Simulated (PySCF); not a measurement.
# BCl (SMILES [B]Cl): B3LYP/def2-TZVPPD

What is the vertical ionisation energy of BCl at B3LYP/def2-TZVPPD? 

The calculation is run with PySCF 2.14.0.

2 further runs of the same task are left out: 2 set aside as unsound or not needed.

**1. The molecule**

The species is BCl (2 atoms), meant as a singlet with charge 0. As SMILES, `[B]Cl`. Geometry: relaxed at PBE0-D4/def2-TZVP.

Bond lengths: B1–Cl2 1.718 Å.

**2. A single-point energy at B3LYP/def2-TZVPPD**

run.py reads:

```python
from pyscf import gto, dft

mol = gto.Mole()
mol.atom = '''
B        0.000000       0.000000      -0.069660
Cl       0.000000       0.000000       1.648190
'''
mol.verbose = 4
mol.max_memory = 1860
mol.basis = 'def2-tzvppd'
mol.spin = 0
mol.build()

calc0 = dft.RKS(mol, xc='b3lyp')
calc0.grids.level = 5
calc0.conv_tol = 1e-10
calc0.kernel()
if not calc0.converged:
    calc0 = calc0.newton().run(calc0.mo_coeff, calc0.mo_occ)

e_final = calc0.e_tot
print('Final energy', e_final)
```

On the command line:

```console
$ OMP_NUM_THREADS=1 python run.py
```

The log of the run:

```text
PySCF version 2.14.0

[INPUT] num. atoms = 2
[INPUT] num. electrons = 22
[INPUT] charge = 0
[INPUT] spin (= nelec alpha-beta = 2S) = 0
[INPUT] symmetry False subgroup None
[INPUT] Mole.unit = angstrom
[INPUT] Symbol           X                Y                Z      unit          X                Y                Z       unit  Magmom
[INPUT]  1 B      0.000000000000   0.000000000000  -0.069660000000 AA    0.000000000000   0.000000000000  -0.131638321837 Bohr   0.0
[INPUT]  2 Cl     0.000000000000   0.000000000000   1.648190000000 AA    0.000000000000   0.000000000000   3.114627701247 Bohr   0.0

nuclear repulsion = 26.183929288471
number of shells = 30
number of NR pGTOs = 124
number of NR cGTOs = 88
basis = def2-tzvppd
ecp = {}

******** <class 'pyscf.dft.rks.RKS'> ********
method = RKS
initial guess = minao
damping factor = 0
level_shift factor = 0
DIIS = <class 'pyscf.scf.diis.CDIIS'>
diis_start_cycle = 1
diis_space = 8
diis_damp = 0
SCF conv_tol = 1e-10
SCF conv_tol_grad = None
SCF max_cycles = 50
direct_scf = True
direct_scf_tol = 1e-13
XC library pyscf.dft.libxc version 7.0.0
    S. Lehtola, C. Steigemann, M. J.T. Oliveira, and M. A.L. Marques.,  SoftwareX 7, 1–5 (2018)
XC functionals = b3lyp
    P. J. Stephens, F. J. Devlin, C. F. Chabalowski, and M. J. Frisch.,  J. Phys. Chem. 98, 11623 (1994)
radial grids:
    Treutler-Ahlrichs [JCP 102, 346 (1995); DOI:10.1063/1.469408] (M4) radial grids

becke partition: Becke, JCP 88, 2547 (1988); DOI:10.1063/1.454033
pruning grids: <function nwchem_prune>
grids dens level: 5
symmetrized grids: False
atomic radii adjust function: <function treutler_atomic_radii_adjust>
small_rho_cutoff = 0
Set gradient conv threshold to 1e-05
Initial guess from minao.
tot grids = 86208
init E= -485.112566479661
  HOMO = -0.25154188160446  LUMO = -0.0830682860377695  gap/eV = 4.58440
cycle= 1 E= -485.014237277999  delta_E= 0.0983  |g|= 0.161  |ddm|= 1.05
  HOMO = -0.281812183392294  LUMO = -0.0910645158887175  gap/eV = 5.19051
cycle= 2 E= -485.005528626653  delta_E= 0.00871  |g|= 0.236  |ddm|= 0.328
  HOMO = -0.264511767816781  LUMO = -0.0784609413720796  gap/eV = 5.06270
cycle= 3 E= -485.021289081112  delta_E= -0.0158  |g|= 0.03  |ddm|= 0.195
  HOMO = -0.268045195352812  LUMO = -0.0802188092814502  gap/eV = 5.11102
cycle= 4 E= -485.021458601067  delta_E= -0.00017  |g|= 0.00644  |ddm|= 0.0193
  HOMO = -0.267593280749281  LUMO = -0.079546345584888  gap/eV = 5.11702
cycle= 5 E= -485.021466380067  delta_E= -7.78e-06  |g|= 0.00163  |ddm|= 0.00613
  HOMO = -0.267789702050198  LUMO = -0.0797356796147489  gap/eV = 5.11721
cycle= 6 E= -485.0214670475  delta_E= -6.67e-07  |g|= 8.96e-05  |ddm|= 0.00138
  HOMO = -0.267749489090267  LUMO = -0.0797114720869018  gap/eV = 5.11678
cycle= 7 E= -485.021467050667  delta_E= -3.17e-09  |g|= 3.62e-05  |ddm|= 0.00018
  HOMO = -0.267760484119442  LUMO = -0.0797197696012343  gap/eV = 5.11685
cycle= 8 E= -485.021467051175  delta_E= -5.08e-10  |g|= 3.21e-06  |ddm|= 4.6e-05
  HOMO = -0.267760603774651  LUMO = -0.0797198705515074  gap/eV = 5.11685
cycle= 9 E= -485.021467051177  delta_E= -1.53e-12  |g|= 1.31e-07  |ddm|= 3.54e-06
  HOMO = -0.267760580670458  LUMO = -0.0797198450530546  gap/eV = 5.11685
Extra cycle  E= -485.021467051178  delta_E= -1.36e-12  |g|= 1.95e-07  |ddm|= 2.96e-07
converged SCF energy = -485.021467051178
Final energy -485.02146705117804
```

It took 5.4 s on 1 thread of Arm Neoverse V1, shared host; peak memory 0.4 GiB.

**3. The doublet cation**

job.py reads:

```python
from pyscf import gto, dft

mol = gto.M(
    atom=[
    ('B', (-0.000000, -0.000000, -0.069660)),
    ('Cl', (0.000000, 0.000000, 1.648190)),
],
    charge=1,
    verbose=3,
    spin=1,
    basis='def2-tzvppd',
    max_memory=1860,
)

mf = dft.UKS(mol, xc='b3lyp')
mf.conv_tol = 1e-10
mf.grids.level = 5
mf.kernel()
if not mf.converged:
    mf = mf.newton().run(mf.mo_coeff, mf.mo_occ)

energy = mf.e_tot
print('Final energy', energy)
```

On the command line:

```console
$ OMP_NUM_THREADS=1 python job.py
```

The log of the run:

```text
WARN: HOMO -0.251541881604449 >= LUMO -0.251541881604453

converged SCF energy = -484.65186006772  <S^2> = 0.75582753  2S+1 = 2.0058191
Final energy -484.65186006771984
```

Wall time 11 s (1 thread of Arm Neoverse V1, shared host); peak memory 0.41 GiB.

**4. What came out**

Level: B3LYP/def2-TZVPPD.

```
                                          quantity          value
                         singlet BCl: total energy  -485.02147 Eh
                        singlet BCl: dipole moment         1.60 D
                          singlet BCl: HOMO energy       -7.29 eV
                          singlet BCl: LUMO energy       -2.17 eV
                        singlet BCl: HOMO–LUMO gap        5.12 eV
                      doublet cation: total energy  -484.65186 Eh
doublet cation: HOMO energy (highest over α and β)      -17.40 eV
 doublet cation: LUMO energy (lowest over α and β)      -12.60 eV
                              doublet cation: ⟨S²⟩          0.756
vertical ionisation energy (to the doublet cation)      10.058 eV
```

In words: The vertical ionisation energy comes to 10.06 eV (232 kcal/mol). −ε(HOMO) before ionisation, 7.29 eV, is 2.77 eV below this ionisation energy.
